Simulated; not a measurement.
With the unnamed program at the r²SCAN level (PAW), EuO in the rock salt structure (Fm-3m) relaxes to a = 5.047 Å. Eu has 6 nearest neighbours from 2.52 Å (octahedral); O has 6 nearest neighbours from 2.52 Å (octahedral). Its formation energy from the elements is -3016 meV/atom, with no fitted shifts.

Electronic character: metallic (no gap). The magnetic state found is ferromagnetic. The net moment is 3.49 μB per atom.

An equation-of-state fit gives a bulk modulus of 104 GPa. The elastic constants imply a Debye temperature near 363 K. Bader charges are Eu +1.47, O -1.47 e.

Measured, for comparison: gap (eV) 1.12 [compiled measured gap; temperature not stated; sources disagree; as given in Manish Kothakonda, Aaron D. Kaplan, Eric B. Isaacs et al., ACS Materials Au (2022), arXiv:2208.02841] against 0.00 (no spin–orbit coupling); a (Å) 5.127 [0 K or low temperature; 10 K; as given in arXiv:1203.6771] against 5.047; B₀ (GPa) 118 [room temperature; sources disagree; as given in arXiv:1003.2039] against 104. The calculation is for a static lattice.

The r²SCAN relaxation kept the symmetry of its start. Magnetic state: ferromagnetic, chosen from 3 collinear starts compared on coarse meshes (ties went to the first, and starts can fall back to one state), not a proven ground state. Textbook magnetic order: ferromagnetic. The 4f shell is in the valence, and the state reached may lie above the lowest one. Other orbital occupations within this spin state were not tried. No Hubbard U is applied. As this level gives no gap, shear constants depend on the k-mesh and smearing (Fermi–Dirac, 0.1 eV here). The references are the lowest solids computed at this level, not always the standard phases (solids in place of the gases). Spin–orbit coupling is left out wherever it is not named.

Potentials: the later of the program's two PAW sets.
